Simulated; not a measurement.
Data sheet: Ba (DFT)

Ba:
```cif
data_Ba2
_chemical_formula_sum 'Ba2'
_space_group_name_H-M_alt 'Im-3m'
_space_group_IT_number 229
_space_group_name_Hall '-I 4 2 3'
_cell_length_a 5.05032
_cell_length_b 5.05032
_cell_length_c 5.05032
_cell_angle_alpha 90.000
_cell_angle_beta 90.000
_cell_angle_gamma 90.000
loop_
_atom_site_label
_atom_site_type_symbol
_atom_site_symmetry_multiplicity
_atom_site_Wyckoff_symbol
_atom_site_fract_x
_atom_site_fract_y
_atom_site_fract_z
_atom_site_occupancy
Ba1 Ba 2 a 0.00000 0.00000 0.00000 1
```
(The calculation used a cell of 1 atom; values per cell refer to that cell.)

Space group Im-3m (No. 229), bcc (W type); conventional cell a = 5.0503 Å, b = 5.0503 Å, c = 5.0503 Å, α = 90.00°, β = 90.00°, γ = 90.00°.

Method: plane-wave PAW r²SCAN+D4. The cell and atoms are relaxed at this level. Other levels are named where they apply.

Cell and energy:

```
Property             Result
---------------  ----------
Volume per atom    64.41 Å³
Density          3.54 g/cm³
```

Electronic structure:

```
Quantity                                                                   Result
------------------------------------  -------------------------------------------
Electronic character                                            metallic (no gap)
Density of states at the Fermi level  1.1 states/eV per atom (mean over ±0.08 eV)
```

Measured values beside these (the calculation is for a static lattice, so differences also hold thermal and zero-point effects unless the basis says static lattice):

| quantity | measured | r²SCAN+D4 | basis and source |
|---|---|---|---|
| a (Å) | 4.995 | 5.050 | static lattice; 0 K; as given in Gábor I. Csonka, John P. Perdew, Adrienn Ruzsinszky et al., Physical Review B (2009), arXiv:0903.4037 |

The cell was relaxed with r²SCAN+D4 under the symmetry of its start. The pairwise dispersion correction was not fitted to metals. Spin–orbit coupling is left out wherever it is not named.

Potentials: the earlier of the program's two PAW sets. The files were generated under PBE; for other functionals the program regenerates the frozen cores, and for LDA and PBEsol the local potential too.
